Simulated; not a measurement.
**AlHO (singlet): one geometry, many settings at distance O2–H3 = 1.177 Å**

What do other methods and options give for AlHO (singlet) at this geometry, and how long do they take?

Program: an electronic-structure code, Gaussian basis. Level of theory: the settings change from run to run. These are calculated values, not measurements.

29 further runs of the same task are left out: 16 for a known fault of the program, 8 that didn't finish, 5 set aside as unsound or not needed.

## (1) The system

The geometry derives from a PBE0/def2-TZVP stationary point (not a proven minimum). One bond is set to the value named and the two fragments are kept rigid.

3 atoms, charge 0, spin multiplicity 1.

Atoms are counted from 1 here; the program's logs count them from 0.

Bond lengths: Al1–O2 1.674 Å, O2–H3 1.177 Å. Angles: Al1–O2–H3 180.0°.

As a file:

```xyz
3

Al    0.00000    0.00000    1.50865
O     0.00000    0.00000   -0.16582
H     0.00000    0.00000   -1.34282
```

## (2) HF/6-31G

File in.yaml:

```yaml
crystal:
  periodic: [false, false, false]
  atoms:
    - {symbol: Al, position_ang: [0.000000, 0.000000, 1.508647]}
    - {symbol: O, position_ang: [0.000000, 0.000000, -0.165823]}
    - {symbol: H, position_ang: [0.000000, 0.000000, -1.342823]}
basis:
  gaussian: {orbitals: 6-31G}
magnetization: {spin_polarized: false}
hamiltonian: {xc: hf}
output: {forces: true, orbitals: {seedname: orbitals}}
```

Run with:

```
$ dft run in.yaml --threads 1 --pin off --events-out ev --progress --plain --max-ram 2393MiB
```

The program printed:

```text
Functional definition: HF
  name "HF"
  cite "Fock, Z. Phys. 61, 126 (1930) doi:10.1007/BF01340294"
  parent pbe
  exchange = exact_x
  correlation = 0
246 factors; integrals over basis functions are off by at most 1.9e-4 eV
mean field evaluation 1: about -8631.6801 eV, gradient 3.8e1 eV
mean field evaluation 2: about -8631.6849 eV, gradient 3.8e1 eV
mean field evaluation 4: about -8634.6984 eV, gradient 1.5e0 eV
mean field evaluation 8: about -8634.7150 eV, gradient 7.1e-5 eV
mean field -8634.71498233 eV, -317.3199227805 hartree, gradient 2.0e-5 eV, S^2 0.000000; 0 other end points of the search recorded, 0 dependent functions left out
the calculation of the forces begins
reference -8634.71498233 eV, -317.3199227805 hartree; 11, 11 occupied and 13, 13 virtual orbitals, 246 factors
Total energy: -8634.71498233 eV, -317.3199227805 hartree
Atom 0 at     0.000000     0.000000     1.508647 Å, force     0.000000     0.000000     0.865857 eV/Å
Atom 1 at     0.000000     0.000000    -0.165823 Å, force     0.000000    -0.000000    -8.003976 eV/Å
Atom 2 at     0.000000     0.000000    -1.342823 Å, force    -0.000000    -0.000000     7.138119 eV/Å
Dipole moment:    -0.000000     0.000000    -0.318149 e Å
```

It took 0.15 s on 1 thread of Arm Neoverse V2, shared host.

## (3) CCSD(T) on RHF/6-31++G**

in.yaml, as its differences from that of step 2:

```diff
@@ -7,5 +7,6 @@
 basis:
-  gaussian: {orbitals: 6-31G}
+  gaussian: {orbitals: "6-31++G**"}
 magnetization: {spin_polarized: false}
-hamiltonian: {xc: hf}
-output: {forces: true, orbitals: {seedname: orbitals}}
+correlation: {method: ccsd_t, electrons: valence}
+scf: {omitted_lower_state_checks: [cluster_reference]}
+output: {forces: true}
```

Same command.

The program printed, cut to the lines that bear on the results:

```text
Functional definition: HF
  name "HF"
  cite "Fock, Z. Phys. 61, 126 (1930) doi:10.1007/BF01340294"
  parent pbe
[...]
405 factors; integrals over basis functions are off by at most 1.1e-3 eV
[...]
mean field -8635.67032776 eV, -317.3550310777 hartree, gradient 4.3e-6 eV, S^2 0.000000; 0 other end points of the search recorded, 0 dependent functions left out
6 core orbitals not correlated: weight in the atoms' cores, before any rotation towards them, 1.000 or more for the frozen orbitals, at most 0.000 for the correlated occupied ones
reference -8635.67032776 eV, -317.3550310777 hartree; 5, 5 occupied and 37, 37 virtual orbitals, 405 factors
second order -6.78903585 eV of doubles, -0.00000000 eV of singles
cycle   1  -6.79304343 eV  change   -4.0e-3 eV  update   9.7e-2
[...]
cycle  10  -7.14791709 eV  change   -2.2e-6 eV  update   7.1e-6
perturbative correction -0.18941208 eV, -0.0069607654 hartree
[...]
Total energy: -8643.00765692 eV, -317.6246729509 hartree
Atom 0 at     0.000000     0.000000     1.508647 Å, force    -0.000000    -0.000000     1.021664 eV/Å
Atom 1 at     0.000000     0.000000    -0.165823 Å, force     0.000000     0.000000    -7.114241 eV/Å
Atom 2 at     0.000000     0.000000    -1.342823 Å, force    -0.000000     0.000000     6.092576 eV/Å
Dipole moment:    -0.000000     0.000000    -0.224769 e Å
Checks for a lower state left out: cluster_reference
```

It took 0.84 s on 1 thread of Arm Neoverse V2, shared host.

From the report: correlation -7.3373 eV; T1 0.021; largest double amplitude 0.06.

## (4) MP2 on UHF/6-31G

File in.yaml:

```yaml
crystal:
  periodic: [false, false, false]
  atoms:
    - {symbol: Al, position_ang: [0.000000, 0.000000, 1.508647]}
    - {symbol: O, position_ang: [0.000000, 0.000000, -0.165823]}
    - {symbol: H, position_ang: [0.000000, 0.000000, -1.342823]}
basis:
  gaussian: {orbitals: 6-31G}
magnetization: {spin_polarized: true, initial_magnetization: 0}
hamiltonian: {pseudopotentials: {relativity: scalar}}
correlation: {method: mp2, electrons: valence}
scf: {lower_state_search: off}
```

Launched as before.

The program printed, cut to the lines that bear on the results:

```text
Functional definition: HF
  name "HF"
  cite "Fock, Z. Phys. 61, 126 (1930) doi:10.1007/BF01340294"
  parent pbe
[...]
246 factors; integrals over basis functions are off by at most 1.9e-4 eV
[...]
mean field -8646.83073980 eV, -317.7651686551 hartree, gradient 5.9e-6 eV, S^2 0.000000; 0 other end points of the search recorded, 0 dependent functions left out
6 core orbitals not correlated: weight in the atoms' cores, before any rotation towards them, 1.000 or more for the frozen orbitals, at most 0.000 for the correlated occupied ones
reference -8646.83073980 eV, -317.7651686551 hartree; 5, 5 occupied and 13, 13 virtual orbitals, 246 factors
second order -4.45111840 eV of doubles, -0.00000000 eV of singles
Total energy: -8651.28185820 eV, -317.9287442393 hartree
Relativity: scalar
Checks for a lower state left out: stability, starts, cluster_reference, orbital_swaps, neighbouring_geometries, increment
```

Run time: 0.09 s. Hardware: 1 thread of Arm Neoverse V2, shared host.

From the report: ⟨S²⟩ of the determinant 0.000 (pure singlet: 0.00).

## (5) BCCD on RHF/cc-pVDZ

File in.yaml:

```yaml
crystal:
  periodic: [false, false, false]
  atoms:
    - {symbol: Al, position_ang: [0.000000, 0.000000, 1.508647]}
    - {symbol: O, position_ang: [0.000000, 0.000000, -0.165823]}
    - {symbol: H, position_ang: [0.000000, 0.000000, -1.342823]}
basis:
  gaussian: {orbitals: cc-pVDZ}
magnetization: {spin_polarized: false}
correlation: {method: bccd, electrons: outside_noble_gas, diis_vectors: 4}
```

Launched as before.

The program printed, cut to the lines that bear on the results:

```text
Functional definition: HF
  name "HF"
  cite "Fock, Z. Phys. 61, 126 (1930) doi:10.1007/BF01340294"
  parent pbe
[...]
355 factors; integrals over basis functions are off by at most 9.0e-4 eV
[...]
mean field -8635.92769076 eV, -317.3644889934 hartree, gradient 1.1e-6 eV, S^2 0.000000; 0 other end points of the search recorded, 0 dependent functions left out
6 core orbitals not correlated: weight in the atoms' cores, before any rotation towards them, 1.000 or more for the frozen orbitals, at most 0.000 for the correlated occupied ones
reference -8635.92769076 eV, -317.3644889934 hartree; 5, 5 occupied and 26, 26 virtual orbitals, 355 factors
second order -6.71063738 eV of doubles, -0.00000000 eV of singles
cycle   1  -6.78236680 eV  change   -7.2e-2 eV  update   9.5e-2
[...]
cycle  12  -7.10365941 eV  change   -4.1e-6 eV  update   1.9e-6
Total energy: -8643.03135017 eV, -317.6255436618 hartree
```

It took 0.3 s on 1 thread of Arm Neoverse V2, shared host.

From the report: correlation -7.1037 eV; largest double amplitude 0.10.

## (6) CCSDT on RHF/6-31G

in.yaml, as its differences from that of step 5:

```diff
@@ -7,4 +7,6 @@
 basis:
-  gaussian: {orbitals: cc-pVDZ}
+  gaussian: {orbitals: 6-31G, point_charges: [{charge: 1.00, position_ang: [3.325, 0.891, 0.590]}]}
 magnetization: {spin_polarized: false}
-correlation: {method: bccd, electrons: outside_noble_gas, diis_vectors: 4}
+correlation: {method: ccsdt, electrons: outside_noble_gas}
+scf: {lower_state_search: light}
+output: {forces: true}
```

Same command.

The program printed, cut to the lines that bear on the results:

```text
Functional definition: HF
  name "HF"
  cite "Fock, Z. Phys. 61, 126 (1930) doi:10.1007/BF01340294"
  parent pbe
[...]
439 factors; integrals over basis functions are off by at most 1.1e-7 eV
[...]
mean field -8634.95337236 eV, -317.3286834528 hartree, gradient 2.0e-6 eV, S^2 0.000000; 0 other end points of the search recorded, 0 dependent functions left out
6 core orbitals not correlated: weight in the atoms' cores, before any rotation towards them, 1.000 or more for the frozen orbitals, at most 0.000 for the correlated occupied ones
reference -8634.95337236 eV, -317.3286834528 hartree; 5, 5 occupied and 13, 13 virtual orbitals, 439 factors
second order -4.47789600 eV of doubles, -0.00000000 eV of singles
cycle   1  -4.45626244 eV  change    2.2e-2 eV  update   1.1e-1
[...]
cycle  15  -4.90215015 eV  change   -5.0e-7 eV  update   6.8e-7
[...]
Total energy: -8639.85552251 eV, -317.5088341480 hartree
Atom 0 at     0.000000     0.000000     1.508647 Å, force    -0.082470    -0.022100     1.418157 eV/Å
Atom 1 at     0.000000     0.000000    -0.165823 Å, force     0.749486     0.200840    -6.960557 eV/Å
Atom 2 at     0.000000     0.000000    -1.342823 Å, force    -0.407421    -0.109176     5.498721 eV/Å
Dipole moment:    -0.415948    -0.111462    -0.211145 e Å
```

Wall time 0.93 s (1 thread of Arm Neoverse V2, shared host).

From the report: correlation -4.9022 eV; T1 0.025; largest double amplitude 0.10.

## (7) CCSDT(Q)/6-31G

File in.yaml:

```yaml
crystal:
  periodic: [false, false, false]
  atoms:
    - {symbol: Al, position_ang: [0.000000, 0.000000, 1.508647]}
    - {symbol: O, position_ang: [0.000000, 0.000000, -0.165823]}
    - {symbol: H, position_ang: [0.000000, 0.000000, -1.342823]}
basis:
  gaussian: {orbitals: 6-31G}
magnetization: {spin_polarized: false}
hamiltonian: {xc: {name: r2SCAN}}
correlation: {method: ccsdt_q, electrons: all}
output: {forces: true}
```

Launched as before.

The program printed, cut to the lines that bear on the results:

```text
Functional definition: r2SCAN
  name "r2SCAN"
  cite "Furness, Kaplan, Ning, Perdew & Sun, J. Phys. Chem. Lett. 11, 8208 (2020) doi:10.1021/acs.jpclett.0c02405"
  cite "Furness, Kaplan, Ning, Perdew & Sun, J. Phys. Chem. Lett. 11, 9248 (2020) doi:10.1021/acs.jpclett.0c03077"
  parent r2scan
[...]
439 factors; integrals over basis functions are off by at most 1.1e-7 eV
[...]
mean field -8657.18909762 eV, -318.1458312840 hartree, gradient 8.5e-7 eV, S^2 0.000000; 0 other end points of the search recorded, 0 dependent functions left out
reference -8634.34036991 eV, -317.3061560280 hartree; 11, 11 occupied and 13, 13 virtual orbitals, 439 factors
second order -5.04219439 eV of doubles, -0.27973932 eV of singles
cycle   1  -4.82498806 eV  change    4.9e-1 eV  update   1.3e-1
[...]
cycle  14  -5.35824543 eV  change    8.6e-7 eV  update   9.2e-7
perturbative correction -0.02931950 eV, -0.0010774716 hartree
[...]
Total energy: -8639.72793483 eV, -317.5041453872 hartree
Atom 0 at     0.000000     0.000000     1.508647 Å, force     0.000000     0.000000     1.508817 eV/Å
Atom 1 at     0.000000     0.000000    -0.165823 Å, force    -0.000000    -0.000000    -7.096441 eV/Å
Atom 2 at     0.000000     0.000000    -1.342823 Å, force     0.000000    -0.000000     5.587623 eV/Å
Dipole moment:    -0.000000    -0.000000    -0.272611 e Å
```

It took 61 s on 1 thread of Arm Neoverse V2, shared host; peak memory 0.59 GiB.

From the report: correlation -5.3876 eV; T1 0.011; largest double amplitude 0.10. The orbitals are Kohn-Sham ones, so correlation energy and T1 don't compare with those on Hartree-Fock orbitals.

## (8) All runs side by side

Where basis and cores are those of an earlier FCI/6-31G run (-8639.6091 eV), and the state is the same kind, the miss against it is given.

```tsv
level	correlated	functions	energy (eV)	from FCI (meV)	time
HF/6-31G		24	-8634.7150	4894.1	0.15 s
CCSD(T) on RHF/6-31++G**	valence	48	-8643.0077		0.84 s
MP2 on UHF/6-31G (relativity set)	valence	24	-8651.2819		0.09 s
BCCD on RHF/cc-pVDZ	outside noble gas	37	-8643.0314		0.3 s
CCSDT on RHF/6-31G (beside a point charge)	outside noble gas	24	-8639.8555		0.93 s
CCSDT(Q)/6-31G (on r2SCAN orbitals)	all	24	-8639.7279		61 s
```

## (9) What came out

| quantity | value |
| --- | --- |
| runs | 6 |
| quickest | MP2 on UHF/6-31G (relativity set), 0.09 s |
| slowest | CCSDT(Q)/6-31G (on r2SCAN orbitals), 61 s |

In words: Total energies in different bases, with other cores or another treatment of relativity can't be set against each other. CCSDT(Q)/6-31G (on r2SCAN orbitals) took 678 times as long as MP2 on UHF/6-31G (relativity set); the jobs differ in more than the method. Hartree-Fock, CASSCF and CASCI lack dynamic correlation by design.
